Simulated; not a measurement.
For PtS (P4₂/mmc, No. 131), LDA (PAW) gives:

- lattice parameter a = 3.446 Å
- c axis length = 6.046 Å
- band gap at the measured cell = 0.44 eV

Problem. What does r²SCAN (PAW) give for the same quantities?

Solution. 
- lattice constant a: 3.495 Å (rises by 1.4 %)
- lattice parameter c: 6.111 Å (grows by 1.1 %)
- band gap at the measured cell: 0.84 eV (increases by 0.40 eV)

For comparison: band gap 0.8 eV (measured, room temperature, not corrected to a static lattice; as tabulated in Setten et al. (2017), arXiv:1709.07349).

Changes are worked out from the printed values.

Unless a cell is named, each level is at its own relaxed cell (LDA 17.95, r²SCAN 18.67 Å³/atom).

Levels without +SOC leave out spin–orbit coupling, which shifts energies and cells of such heavy elements.

Levels without +SOC have no spin–orbit coupling; where heavier elements are present it shifts gaps, mostly down, and can invert bands. Density-functional gaps are differences of (generalised) Kohn–Sham levels.

The program's density-functional and Hartree–Fock values are scalar-relativistic unless marked +SOC, with PAW data made under PBE.
